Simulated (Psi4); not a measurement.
dihydrogen (H₂), singlet, at the geometry of the source list; WB97M-V/6-31G** run with Psi4.

Psi4 was given this input:
```
memory 2 GB

molecule {
0 1
  H     0.00000000    0.00000000    0.36858300
  H     0.00000000    0.00000000   -0.36858300
}

set basis 6-31g**

energy('wb97m-v')
print_variables()
```

Write the output that Psi4 gives for this input, abridged.


```
   => Loading Basis Set <=

    Name: 6-31G**
    Role: ORBITAL
    Keyword: BASIS

         ---------------------------------------------------------
                                   SCF
               by Justin Turney, Rob Parrish, Andy Simmonett
                          and Daniel G. A. Smith
                              RKS Reference
         ---------------------------------------------------------

  ==> Geometry <==

    Molecular point group: d2h
    Full point group: D_inf_h

    Geometry (in Angstrom), charge = 0, multiplicity = 1:

       Center              X                  Y                   Z               Mass
    ------------   -----------------  -----------------  -----------------  -----------------
         H            0.000000000000     0.000000000000     0.368583000000     1.007825032230
         H            0.000000000000     0.000000000000    -0.368583000000     1.007825032230

  Running in d2h symmetry.

  Rotational constants: A = ************  B =     61.56172  C =     61.56172 [cm^-1]
  Rotational constants: A = ************  B = 1845573.99202  C = 1845573.99202 [MHz]
  Nuclear repulsion =    0.717853523724643

  Charge       = 0
  Multiplicity = 1
  Electrons    = 2
  Nalpha       = 1
  Nbeta        = 1

  ==> Algorithm <==

  SCF Algorithm Type is DF.
  DIIS enabled.
  MOM disabled.
  Fractional occupation disabled.
  Guess Type is SAD.
  Energy threshold   = 1.00e-06
  Density threshold  = 1.00e-06
  Integral threshold = 1.00e-12

  ==> Primary Basis <==

  Basis Set: 6-31G**
    Blend: 6-31G**
    Number of shells: 6
    Number of basis functions: 10
    Number of Cartesian functions: 10
    Spherical Harmonics?: false
    Max angular momentum: 1

  ==> DFT Potential <==

   => LibXC <=

    Version 7.1.2
    S. Lehtola, C. Steigemann, M. J. T. Oliveira, and M. A. L. Marques,  SoftwareX 7, 1–5 (2018) (10.1016/j.softx.2017.11.002)

   => Composite Functional: WB97M-V <=

    wB97M-V Hyb-GGA Exchange-Correlation Functional

    N. Mardirossian and M. Head-Gordon,  J. Chem. Phys. 144, 214110 (2016) (10.1063/1.4952647)

    Deriv               =              1
    GGA                 =           TRUE
    Meta                =           TRUE

    Exchange Hybrid     =           TRUE
    MP2 Hybrid          =          FALSE

   => Exchange-Correlation Functionals <=

    1.0000   wB97M-V exchange-correlation functional

   => Exact (HF) Exchange <=

    0.8500            HF,LR [omega = 0.3000]
    0.1500               HF

   => LibXC Density Thresholds  <==

    XC_HYB_MGGA_XC_WB97M_V:  1.00E-13

   => VV10 Non-Local Parameters <=

    VV10 B              =     6.0000E+00
    VV10 C              =     1.0000E-02

   => Molecular Quadrature <=

    Radial Scheme          =       TREUTLER
    Pruning Scheme         =           NONE
    Nuclear Scheme         =       TREUTLER

    Blocking Scheme        =         OCTREE
    BS radius alpha        =              1
    Pruning alpha          =              1
    Radial Points          =             75
    Spherical Points       =            302
    Total Points           =          44640
    Total Blocks           =            388
    Max Points             =            256
    Max Functions          =             10
    Weights Tolerance      =       1.00E-15

   => Loading Basis Set <=

    Name: (6-31G** AUX)
    Role: JKFIT
    Keyword: DF_BASIS_SCF

  ==> Integral Setup <==

  SCF_SUBTYPE=INCORE selected. In-core MEM_DF algorithm will be used.
  Using in-core AOs.

  ==> MemDFJK: Density-Fitted J/K Matrices <==

    J tasked:                   Yes
    K tasked:                   Yes
    wK tasked:                  Yes
    Omega:                3.000E-01
    Algorithm:                 Core
    Schwarz Cutoff:           1E-12
    Mask sparsity (%):       0.0000
    Fitting Condition:        1E-10

   => Auxiliary Basis Set <=

  Basis Set: (6-31G** AUX)
    Blend: CC-PVDZ-JKFIT
    Number of shells: 18
    Number of basis functions: 50
    Number of Cartesian functions: 50
    Spherical Harmonics?: false
    Max angular momentum: 2

  Minimum eigenvalue in the overlap matrix is 1.7899140874E-01.
  Reciprocal condition number of the overlap matrix is 7.9212823681E-02.
    Using symmetric orthogonalization.

  ==> Pre-Iterations <==

  SCF Guess: Superposition of Atomic Densities via on-the-fly atomic UHF (no occupation information).

   -------------------------
    Irrep   Nso     Nmo
   -------------------------
     Ag         3       3
     B1g        0       0
     B2g        1       1
     B3g        1       1
     Au         0       0
     B1u        3       3
     B2u        1       1
     B3u        1       1
   -------------------------
    Total      10      10
   -------------------------

  ==> Iterations <==

                           Total Energy        Delta E     RMS |[F,P]|

   @DF-RKS iter SAD:    -0.90123570812065   -9.01236e-01   0.00000e+00
   @DF-RKS iter   1:    -1.15906275494092   -2.57827e-01   6.32497e-03 ADIIS/DIIS
   @DF-RKS iter   2:    -1.15944295313837   -3.80198e-04   2.70524e-04 ADIIS/DIIS
   @DF-RKS iter   3:    -1.15944394251272   -9.89374e-07   3.24595e-05 DIIS
   @DF-RKS iter   4:    -1.15944395191183   -9.39911e-09   4.98413e-09 DIIS
  Energy and wave function converged.

  ==> Post-Iterations <==

   Electrons on quadrature grid:
      Ntotal   =    2.0000000054 ; deviation = 5.373e-09

    Orbital Energies [Eh]
    ---------------------

    Doubly Occupied:

       1Ag    -0.529670

    Virtual:

       1B1u    0.192171     2Ag     0.668082     2B1u    1.114487
       1B2u    1.751405     1B3u    1.751405     3Ag     2.462839
       1B3g    2.703241     1B2g    2.703241     3B1u    4.178569

    Final Occupation by Irrep:
             Ag   B1g   B2g   B3g    Au   B1u   B2u   B3u
    DOCC [     1,    0,    0,    0,    0,    0,    0,    0 ]
    NA   [     1,    0,    0,    0,    0,    0,    0,    0 ]
    NB   [     1,    0,    0,    0,    0,    0,    0,    0 ]

  @DF-RKS Final Energy:    -1.15944395191183

   => Energetics <=

    Nuclear Repulsion Energy =              0.7178535237246432
    One-Electron Energy =                  -2.5093758186917694
    Two-Electron Energy =                   0.9689832505989291
    DFT Exchange-Correlation Energy =      -0.3458135105334458
    Empirical Dispersion Energy =           0.0000000000000000
    VV10 Nonlocal Energy =                  0.0089086029898121
    Total Energy =                         -1.1594439519118307

Computation Completed

Properties will be evaluated at   0.000000,   0.000000,   0.000000 [a0]

Properties computed using the SCF density matrix

 Multipole Moments:

 ------------------------------------------------------------------------------------
     Multipole            Electronic (a.u.)      Nuclear  (a.u.)        Total (a.u.)
 ------------------------------------------------------------------------------------

 L = 1.  Multiply by 2.5417464519 to convert [e a0] to [Debye]
 Dipole X            :          0.0000000            0.0000000            0.0000000
 Dipole Y            :          0.0000000            0.0000000            0.0000000
 Dipole Z            :          0.0000000            0.0000000            0.0000000
 Magnitude           :                                                    0.0000000

 ------------------------------------------------------------------------------------

  Variable Map:
  ----------------------------------------------------------------------------
  "CURRENT ENERGY"              =>      -1.159443951912
  "CURRENT REFERENCE ENERGY"    =>      -1.159443951912
  "DD SOLVATION ENERGY"         =>       0.000000000000
  "DFT FUNCTIONAL TOTAL ENERGY" =>      -1.159443951912
  "DFT TOTAL ENERGY"            =>      -1.159443951912
  "DFT VV10 ENERGY"             =>       0.008908602990
  "DFT XC ENERGY"               =>      -0.345813510533
  "GRID ELECTRONS ALPHA"        =>       1.000000002687
  "GRID ELECTRONS BETA"         =>       1.000000002687
  "GRID ELECTRONS TOTAL"        =>       2.000000005373
  "NUCLEAR REPULSION ENERGY"    =>       0.717853523725
  "ONE-ELECTRON ENERGY"         =>      -2.509375818692
  "PCM POLARIZATION ENERGY"     =>       0.000000000000
  "PE ENERGY"                   =>       0.000000000000
  "SCF ITERATION ENERGY"        =>      -1.159443951912
  "SCF ITERATIONS"              =>       4.000000000000
  "SCF TOTAL ENERGY"            =>      -1.159443951912
  "TWO-ELECTRON ENERGY"         =>       0.968983250599
  "XC GRID RADIAL POINTS"       =>      75.000000000000
  "XC GRID SPHERICAL POINTS"    =>     302.000000000000
  "XC GRID TOTAL POINTS"        =>   44640.000000000000

  Array Variable Map:
  ----------------------------------------------------------------------------
  "CURRENT DIPOLE"              =>       0.000000000000 ... 0.000000000000 1 by 3
  "SCF DIPOLE"                  =>       0.000000000000 ... 0.000000000000 1 by 3
  "SCF TOTAL ENERGIES"          =>      -0.901235708121 ... -1.159443951912 1 by 5
```
